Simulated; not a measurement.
# BNH4 (triplet): correlated methods under varied settings at distance B1–H4 along a hydrogen transfer = 1.233 Å

Aim: run BNH4 (triplet) at one geometry under a spread of methods and options, and see what each costs and gives.

Program: an electronic-structure code, Gaussian basis. Level of theory: the settings change from run to run. These are calculated values, not measurements.

8 further runs of the same task are left out: 1 for a mislabelled method, 7 that didn't finish.

## 1. The system

The geometry derives from fragments relaxed apart (PBE0/def2-TZVP) and kept rigid, so it is no stationary point. A hydrogen atom is moved between rigid fragments.

6 atoms, charge 0, spin multiplicity 3.

Atoms are counted from 1 here; the program's logs count them from 0.

Bond lengths: B1–H2 1.193 Å, B1–H3 1.193 Å, B1–H4 1.233 Å, H4–N5 1.275 Å, N5–H6 1.040 Å. Angles: H2–B1–H3 120.0°, H2–B1–H4 120.0°, H3–B1–H4 120.0°, B1–H4–N5 180.0°, H4–N5–H6 105.0°.

Geometry (Å):

```xyz
6

B    -1.3161    0.0351    0.0000
H    -1.9128    1.0687    0.0000
H    -1.9128   -0.9985    0.0000
H    -0.0831    0.0351    0.0000
N     1.1919    0.0351    0.0000
H     1.4610   -0.9691    0.0000
```

## 2. NEVPT2(12,7)/6-31G*

File in.yaml:

```yaml
crystal:
  periodic: [false, false, false]
  atoms:
    - {symbol: B, position_ang: [-1.316066, 0.035086, 0.000000]}
    - {symbol: H, position_ang: [-1.912799, 1.068657, 0.000000]}
    - {symbol: H, position_ang: [-1.912799, -0.998486, 0.000000]}
    - {symbol: H, position_ang: [-0.083066, 0.035086, 0.000000]}
    - {symbol: N, position_ang: [1.191934, 0.035086, 0.000000]}
    - {symbol: H, position_ang: [1.461016, -0.969141, 0.000000]}
basis:
  gaussian: {orbitals: "6-31G*"}
magnetization: {spin_polarized: false, initial_magnetization: 2}
correlation: {method: sc_nevpt2, electrons: all, active_space: {window: {electrons: 12, orbitals: 7}, states: [{multiplicity: 3, weights: [1, 1]}]}}
scf: {lower_state_search: off}
output: {forces: true}
```

Run with:

```
$ dft run in.yaml --threads 1 --pin off --events-out ev --progress --plain --max-ram 2393MiB
```

Output:

```text
Functional definition: HF
  name "HF"
  cite "Fock, Z. Phys. 61, 126 (1930) doi:10.1007/BF01340294"
  parent pbe
  exchange = exact_x
  correlation = 0
these checks for a lower state are left out or cut short: stability, starts, cluster_reference, orbital_swaps, neighbouring_geometries, increment
700 factors; integrals over basis functions are off by at most 2.2e-7 eV
mean field evaluation 1: about -2209.9784 eV, gradient 1.6e1 eV
mean field evaluation 2: about -2209.9789 eV, gradient 1.6e1 eV
mean field evaluation 4: about -2211.3656 eV, gradient 2.7e0 eV
mean field evaluation 8: about -2211.4625 eV, gradient 2.3e-1 eV
mean field -2211.46343772 eV, -81.2697823523 hartree, gradient 2.8e-6 eV, S^2 2.000000; 0 other end points of the search recorded, 0 dependent functions left out
reference -2211.46343772 eV, -81.2697823523 hartree; 9, 7 occupied and 29, 31 virtual orbitals, 700 factors
state -2211.37853795 eV, -81.2666623434 hartree
state -2208.25552647 eV, -81.1518937885 hartree
state -2211.37853795 eV, -81.2666623434 hartree; corrected -2216.62114608 eV, -81.4593246385 hartree
state -2208.25552647 eV, -81.1518937885 hartree; corrected -2213.64710652 eV, -81.3500307008 hartree
the calculation of the forces begins
Total energy: -2215.13412630 eV, -81.4046776696 hartree
Atom 0 at    -1.316066     0.035086     0.000000 Å, force    -2.756999     0.111490     0.000000 eV/Å
Atom 1 at    -1.912799     1.068657     0.000000 Å, force     0.211498    -0.060535    -0.000000 eV/Å
Atom 2 at    -1.912799    -0.998486     0.000000 Å, force     0.180753    -0.025529    -0.000000 eV/Å
Atom 3 at    -0.083066     0.035086     0.000000 Å, force     1.267002     0.509297     0.000000 eV/Å
Atom 4 at     1.191934     0.035086     0.000000 Å, force     0.593514    -1.230339     0.000000 eV/Å
Atom 5 at     1.461016    -0.969141     0.000000 Å, force     0.504232     0.695616    -0.000000 eV/Å
Dipole moment:    -0.207303    -0.280981    -0.000000 e Å
Checks for a lower state left out: stability, starts, cluster_reference, orbital_swaps, neighbouring_geometries, increment
```

Run time: 0.96 s. Hardware: 1 thread of Intel Xeon 6975P-C, shared host.

From the report: 12 determinants; active occupations (of the averaged states) 2.00, 2.00, 2.00, 2.00, 1.50, 1.50, 1.00.

## 3. MRCISD+Q(4,3)/6-31G

Changes to in.yaml since step 2:

```diff
@@ -10,6 +10,4 @@
 basis:
-  gaussian: {orbitals: "6-31G*"}
+  gaussian: {orbitals: 6-31G}
 magnetization: {spin_polarized: false, initial_magnetization: 2}
-correlation: {method: sc_nevpt2, electrons: all, active_space: {window: {electrons: 12, orbitals: 7}, states: [{multiplicity: 3, weights: [1, 1]}]}}
-scf: {lower_state_search: off}
-output: {forces: true}
+correlation: {method: fic_mrcisd_q, electrons: all, active_space: {window: {electrons: 4, orbitals: 3}}}
```

Launched as before.

Output:

```text
Functional definition: HF
  name "HF"
  cite "Fock, Z. Phys. 61, 126 (1930) doi:10.1007/BF01340294"
  parent pbe
  exchange = exact_x
  correlation = 0
386 factors; integrals over basis functions are off by at most 2.9e-4 eV
mean field evaluation 1: about -2209.2879 eV, gradient 1.5e1 eV
mean field evaluation 2: about -2209.2841 eV, gradient 1.5e1 eV
mean field evaluation 4: about -2210.6252 eV, gradient 2.5e0 eV
mean field evaluation 8: about -2210.7275 eV, gradient 2.4e-1 eV
mean field evaluation 16: about -2208.0638 eV, gradient 2.7e-3 eV
mean field evaluation 32: about -2208.0613 eV, gradient 2.6e-4 eV
mean field -2210.72848176 eV, -81.2427732192 hartree, gradient 8.1e-6 eV, S^2 2.000000; 5 other end points of the search recorded, 0 dependent functions left out
reference -2210.72848176 eV, -81.2427732192 hartree; 9, 7 occupied and 17, 19 virtual orbitals, 386 factors
state -2210.72848176 eV, -81.2427732192 hartree
contracted CI cycle   1: correlation 0.00000000 eV, 0.0000000000 hartree, residual 1.73e1 eV
contracted CI cycle   2: correlation -4.04566461 eV, -0.1486754322 hartree, residual 3.05e0 eV
contracted CI cycle   3: correlation -4.21319087 eV, -0.1548319086 hartree, residual 8.00e-1 eV
contracted CI cycle   4: correlation -4.22582161 eV, -0.1552960799 hartree, residual 2.24e-1 eV
contracted CI cycle   5: correlation -4.22688588 eV, -0.1553351910 hartree, residual 8.71e-2 eV
contracted CI cycle   6: correlation -4.22705401 eV, -0.1553413698 hartree, residual 3.09e-2 eV
contracted CI cycle   7: correlation -4.22707231 eV, -0.1553420420 hartree, residual 8.61e-3 eV
contracted CI cycle   8: correlation -4.22707356 eV, -0.1553420882 hartree, residual 2.39e-3 eV
contracted CI cycle   9: correlation -4.22707366 eV, -0.1553420917 hartree, residual 6.72e-4 eV
state -2210.72848176 eV, -81.2427732192 hartree; corrected -2215.28571360 eV, -81.4102484001 hartree
WARN: 1 active orbitals are nearly empty or full. The corrections depend on them more than the energy does, and are more stable in an active space without them
Total energy: -2215.28571360 eV, -81.4102484001 hartree
```

Wall time 0.63 s (1 thread of Intel Xeon 6975P-C, shared host).

From the report: 4 determinants; active occupations 2.00, 1.00, 1.00. The report marks this result as in doubt.

## 4. CASSCF(4,3)/STO-3G

Changes to in.yaml since step 3:

```diff
@@ -10,4 +10,5 @@
 basis:
-  gaussian: {orbitals: 6-31G}
+  gaussian: {orbitals: STO-3G}
 magnetization: {spin_polarized: false, initial_magnetization: 2}
-correlation: {method: fic_mrcisd_q, electrons: all, active_space: {window: {electrons: 4, orbitals: 3}}}
+correlation: {active_space: {window: {electrons: 4, orbitals: 3}, states: [{multiplicity: 3, weights: [1, 1, 0.5]}], root: 2}}
+scf: {lower_state_search: off}
```

Same command.

Output:

```text
Functional definition: HF
  name "HF"
  cite "Fock, Z. Phys. 61, 126 (1930) doi:10.1007/BF01340294"
  parent pbe
  exchange = exact_x
  correlation = 0
these checks for a lower state are left out or cut short: stability, starts, cluster_reference, orbital_swaps, neighbouring_geometries, increment
219 factors; integrals over basis functions are off by at most 4.7e-8 eV
mean field evaluation 1: about -2182.0871 eV, gradient 1.3e1 eV
mean field evaluation 2: about -2182.1448 eV, gradient 1.3e1 eV
mean field evaluation 4: about -2183.7071 eV, gradient 1.8e0 eV
mean field evaluation 8: about -2183.7692 eV, gradient 1.3e-3 eV
mean field -2183.76924737 eV, -80.2520396291 hartree, gradient 5.1e-6 eV, S^2 2.000000; 0 other end points of the search recorded, 0 dependent functions left out
reference -2183.76924737 eV, -80.2520396291 hartree; 9, 7 occupied and 5, 7 virtual orbitals, 219 factors
state -2183.74686194 eV, -80.2512169795 hartree
state -2179.67210033 eV, -80.1014722522 hartree
state -2178.64266975 eV, -80.0636413764 hartree
Total energy: -2178.64266975 eV, -80.0636413764 hartree
Checks for a lower state left out: stability, starts, cluster_reference, orbital_swaps, neighbouring_geometries, increment
```

It took 0.09 s on 1 thread of Intel Xeon 6975P-C, shared host.

From the report: 9 determinants; active occupations (of the averaged states) 1.40, 1.40, 1.20.

## 5. HF/cc-pVDZ

Changes to in.yaml since step 4:

```diff
@@ -10,5 +10,6 @@
 basis:
-  gaussian: {orbitals: STO-3G}
-magnetization: {spin_polarized: false, initial_magnetization: 2}
-correlation: {active_space: {window: {electrons: 4, orbitals: 3}, states: [{multiplicity: 3, weights: [1, 1, 0.5]}], root: 2}}
+  gaussian: {orbitals: cc-pVDZ}
+magnetization: {spin_polarized: true, initial_magnetization: 2}
+hamiltonian: {xc: hf}
 scf: {lower_state_search: off}
+output: {orbitals: {seedname: orbitals}}
```

Launched as before.

Output:

```text
Functional definition: HF
  name "HF"
  cite "Fock, Z. Phys. 61, 126 (1930) doi:10.1007/BF01340294"
  parent pbe
  exchange = exact_x
  correlation = 0
these checks for a lower state are left out or cut short: stability, starts, cluster_reference, orbital_swaps, neighbouring_geometries, increment
441 factors; integrals over basis functions are off by at most 1.2e-3 eV
mean field evaluation 1: about -2210.6004 eV, gradient 1.3e1 eV
mean field evaluation 2: about -2210.6005 eV, gradient 1.3e1 eV
mean field evaluation 4: about -2211.9868 eV, gradient 2.2e0 eV
mean field evaluation 8: about -2212.0639 eV, gradient 1.4e-1 eV
mean field -2212.06467798 eV, -81.2918775244 hartree, gradient 1.6e-6 eV, S^2 2.027895; 0 other end points of the search recorded, 0 dependent functions left out
reference -2212.06467798 eV, -81.2918775244 hartree; 9, 7 occupied and 39, 41 virtual orbitals, 441 factors
Total energy: -2212.06467798 eV, -81.2918775244 hartree
Checks for a lower state left out: stability, starts, cluster_reference, orbital_swaps, neighbouring_geometries, increment
```

Run time: 0.18 s. Hardware: 1 thread of Intel Xeon 6975P-C, shared host.

From the report: ⟨S²⟩ of the determinant 2.028 (pure triplet: 2.00).

## 6. MP2 on ROHF/cc-pVDZ

Changes to in.yaml since step 5:

```diff
@@ -11,5 +11,5 @@
   gaussian: {orbitals: cc-pVDZ}
-magnetization: {spin_polarized: true, initial_magnetization: 2}
-hamiltonian: {xc: hf}
+magnetization: {spin_polarized: false, initial_magnetization: 2}
+hamiltonian: {pseudopotentials: {relativity: scalar}}
+correlation: {method: mp2, electrons: outside_noble_gas}
 scf: {lower_state_search: off}
-output: {orbitals: {seedname: orbitals}}
```

Same command.

Output:

```text
Functional definition: HF
  name "HF"
  cite "Fock, Z. Phys. 61, 126 (1930) doi:10.1007/BF01340294"
  parent pbe
  exchange = exact_x
  correlation = 0
these checks for a lower state are left out or cut short: stability, starts, cluster_reference, orbital_swaps, neighbouring_geometries, increment
441 factors; integrals over basis functions are off by at most 1.2e-3 eV
mean field evaluation 1: about -2211.2771 eV, gradient 1.5e1 eV
mean field evaluation 2: about -2211.2773 eV, gradient 1.5e1 eV
mean field evaluation 4: about -2212.5877 eV, gradient 2.6e0 eV
mean field evaluation 8: about -2212.6753 eV, gradient 2.5e-1 eV
mean field -2212.67637882 eV, -81.3143571158 hartree, gradient 2.7e-6 eV, S^2 2.000000; 0 other end points of the search recorded, 0 dependent functions left out
2 core orbitals not correlated: weight in the atoms' cores, before any rotation towards them, 1.000 or more for the frozen orbitals, at most 0.000 for the correlated occupied ones
reference -2212.67637882 eV, -81.3143571158 hartree; 7, 5 occupied and 39, 41 virtual orbitals, 441 factors
second order -6.04174235 eV of doubles, -0.17936949 eV of singles
Total energy: -2218.89749066 eV, -81.5429787591 hartree
Relativity: scalar
Checks for a lower state left out: stability, starts, cluster_reference, orbital_swaps, neighbouring_geometries, increment
```

Wall time 0.33 s (1 thread of Intel Xeon 6975P-C, shared host).

## 7. MP2 on UHF/cc-pVDZ

Changes to in.yaml since step 6:

```diff
@@ -11,5 +11,3 @@
   gaussian: {orbitals: cc-pVDZ}
-magnetization: {spin_polarized: false, initial_magnetization: 2}
-hamiltonian: {pseudopotentials: {relativity: scalar}}
+magnetization: {spin_polarized: true, initial_magnetization: 2}
 correlation: {method: mp2, electrons: outside_noble_gas}
-scf: {lower_state_search: off}
```

Launched as before.

Output:

```text
Functional definition: HF
  name "HF"
  cite "Fock, Z. Phys. 61, 126 (1930) doi:10.1007/BF01340294"
  parent pbe
  exchange = exact_x
  correlation = 0
441 factors; integrals over basis functions are off by at most 1.2e-3 eV
mean field evaluation 1: about -2210.6004 eV, gradient 1.3e1 eV
mean field evaluation 2: about -2210.6005 eV, gradient 1.3e1 eV
mean field evaluation 4: about -2211.9868 eV, gradient 2.2e0 eV
mean field evaluation 8: about -2212.0639 eV, gradient 1.4e-1 eV
mean field -2212.06467798 eV, -81.2918775244 hartree, gradient 1.6e-6 eV, S^2 2.027895; 0 other end points of the search recorded, 0 dependent functions left out
2 core orbitals not correlated: weight in the atoms' cores, before any rotation towards them, 1.000 or more for the frozen orbitals, at most 0.000 for the correlated occupied ones
reference -2212.06467798 eV, -81.2918775244 hartree; 7, 5 occupied and 39, 41 virtual orbitals, 441 factors
second order -5.88079339 eV of doubles, -0.00000000 eV of singles
Total energy: -2217.94547137 eV, -81.5079926954 hartree
```

It took 0.24 s on 1 thread of Intel Xeon 6975P-C, shared host.

From the report: ⟨S²⟩ of the determinant 2.028 (pure triplet: 2.00).

## 8. HF/cc-pVDZ

Changes to in.yaml since step 7:

```diff
@@ -12,2 +12,4 @@
 magnetization: {spin_polarized: true, initial_magnetization: 2}
-correlation: {method: mp2, electrons: outside_noble_gas}
+hamiltonian: {xc: hf}
+accuracy: high
+output: {orbitals: {seedname: orbitals}}
```

Launched as before.

Output:

```text
Functional definition: HF
  name "HF"
  cite "Fock, Z. Phys. 61, 126 (1930) doi:10.1007/BF01340294"
  parent pbe
  exchange = exact_x
  correlation = 0
1051 factors; integrals over basis functions are off by at most 3.4e-9 eV
mean field evaluation 1: about -2210.6004 eV, gradient 1.3e1 eV
mean field evaluation 2: about -2210.6006 eV, gradient 1.3e1 eV
mean field evaluation 4: about -2211.9869 eV, gradient 2.2e0 eV
mean field evaluation 8: about -2212.0640 eV, gradient 1.4e-1 eV
mean field -2212.06469143 eV, -81.2918780189 hartree, gradient 2.4e-8 eV, S^2 2.027895; 0 other end points of the search recorded, 0 dependent functions left out
reference -2212.06469143 eV, -81.2918780189 hartree; 9, 7 occupied and 39, 41 virtual orbitals, 1051 factors
Total energy: -2212.06469143 eV, -81.2918780189 hartree
```

Wall time 0.57 s (1 thread of Intel Xeon 6975P-C, shared host).

From the report: ⟨S²⟩ of the determinant 2.028 (pure triplet: 2.00).

## 9. CCSD on ROHF/cc-pVDZ

Changes to in.yaml since step 8:

```diff
@@ -11,5 +11,4 @@
   gaussian: {orbitals: cc-pVDZ}
-magnetization: {spin_polarized: true, initial_magnetization: 2}
-hamiltonian: {xc: hf}
-accuracy: high
-output: {orbitals: {seedname: orbitals}}
+magnetization: {spin_polarized: false, initial_magnetization: 2}
+correlation: {method: ccsd, electrons: valence}
+scf: {omitted_lower_state_checks: [cluster_reference]}
```

Launched as before.

Output:

```text
Functional definition: HF
  name "HF"
  cite "Fock, Z. Phys. 61, 126 (1930) doi:10.1007/BF01340294"
  parent pbe
  exchange = exact_x
  correlation = 0
these checks for a lower state are left out or cut short: cluster_reference
441 factors; integrals over basis functions are off by at most 1.2e-3 eV
mean field evaluation 1: about -2210.3509 eV, gradient 1.5e1 eV
mean field evaluation 2: about -2210.3511 eV, gradient 1.5e1 eV
mean field evaluation 4: about -2211.6611 eV, gradient 2.6e0 eV
mean field evaluation 8: about -2211.7484 eV, gradient 2.5e-1 eV
mean field evaluation 16: about -2209.2348 eV, gradient 1.5e-3 eV
mean field evaluation 32: about -2209.2345 eV, gradient 1.2e-5 eV
mean field -2211.74949747 eV, -81.2802948544 hartree, gradient 2.7e-6 eV, S^2 2.000000; 4 other end points of the search recorded, 0 dependent functions left out
2 core orbitals not correlated: weight in the atoms' cores, before any rotation towards them, 1.000 or more for the frozen orbitals, at most 0.000 for the correlated occupied ones
reference -2211.74949747 eV, -81.2802948544 hartree; 7, 5 occupied and 39, 41 virtual orbitals, 441 factors
second order -6.04181516 eV of doubles, -0.17952011 eV of singles
cycle   1  -7.03213014 eV  change   -8.1e-1 eV  update   6.4e-2
cycle   2  -7.32112955 eV  change   -2.9e-1 eV  update   2.4e-2
cycle   3  -7.34977212 eV  change   -2.9e-2 eV  update   1.0e-2
cycle   4  -7.34850751 eV  change    1.3e-3 eV  update   5.0e-3
cycle   5  -7.34842215 eV  change    8.5e-5 eV  update   2.0e-3
cycle   6  -7.34865812 eV  change   -2.4e-4 eV  update   7.7e-4
cycle   7  -7.34876684 eV  change   -1.1e-4 eV  update   3.8e-4
cycle   8  -7.34879842 eV  change   -3.2e-5 eV  update   1.5e-4
cycle   9  -7.34877886 eV  change    2.0e-5 eV  update   6.2e-5
cycle  10  -7.34877896 eV  change   -1.0e-7 eV  update   2.8e-5
cycle  11  -7.34878289 eV  change   -3.9e-6 eV  update   1.3e-5
Total energy: -2219.09828036 eV, -81.5503576444 hartree
Checks for a lower state left out: cluster_reference
```

Wall time 1.2 s (1 thread of Intel Xeon 6975P-C, shared host).

From the report: correlation -7.3488 eV; T1 0.024; largest double amplitude 0.03.

## 10. All runs side by side

Where basis and cores are those of an earlier UCCSDT(Q)/cc-pVDZ run (-2219.2764 eV), and the state is the same kind, the miss against it is given. † marks a result that the program doubts.

```tsv
level	correlated	functions	energy (eV)	from UCCSDT(Q) (meV)	time
NEVPT2(12,7)/6-31G* (mean of several states)	all	38	-2215.1341		0.96 s
MRCISD+Q(4,3)/6-31G †	all	26	-2215.2857		0.63 s
CASSCF(4,3)/STO-3G (excited root 2 of an average)		14	-2178.6427		0.09 s
HF/cc-pVDZ		48	-2212.0647	7211.7	0.18 s
MP2 on ROHF/cc-pVDZ (relativity set)	outside noble gas	48	-2218.8975		0.33 s
MP2 on UHF/cc-pVDZ	outside noble gas	48	-2217.9455	1330.9	0.24 s
HF/cc-pVDZ		48	-2212.0647	7211.7	0.57 s
CCSD on ROHF/cc-pVDZ	valence	48	-2219.0983	178.1	1.2 s
```

## 11. Outcome

| quantity | value |
| --- | --- |
| runs | 8 |
| quickest | CASSCF(4,3)/STO-3G (excited root 2 of an average), 0.09 s |
| slowest | CCSD on ROHF/cc-pVDZ, 1.2 s |

**Reading.** Total energies in different bases, with other cores or another treatment of relativity can't be set against each other. CCSD on ROHF/cc-pVDZ took 14 times as long as CASSCF(4,3)/STO-3G (excited root 2 of an average); the jobs differ in more than the method. Among the correlated runs with a miss given, it spans +178 to +1331 meV. Hartree-Fock, CASSCF and CASCI lack dynamic correlation by design.
